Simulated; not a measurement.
A calculation on wurtzite GaN returned lattice constant a 3.218 Å, lattice parameter c 5.243 Å.

For reference: lattice constant a 3.189 Å (measured, room temperature, not corrected to a static lattice; as tabulated in Lucero et al. (2012), arXiv:1111.4515); lattice parameter c 5.185 Å (measured, room temperature, not corrected to a static lattice; as tabulated in Lucero et al. (2012), arXiv:1111.4515).

Q: Which level of theory produced these numbers?
A) PBE
B) PBEsol
C) PBE-D4
D) PBE0

A: A, PBE

The others give: PBE-D4 3.185 Å, 5.190 Å; PBE0 3.184 Å, 5.177 Å; PBEsol 3.183 Å, 5.185 Å.

Unless a cell is named, each level is at its own relaxed cell (PBE 11.76, PBE-D4 11.40, PBE0 11.36, PBEsol 11.37 Å³/atom).

The program's density-functional and Hartree–Fock values are scalar-relativistic unless marked +SOC, with PAW data made under PBE.
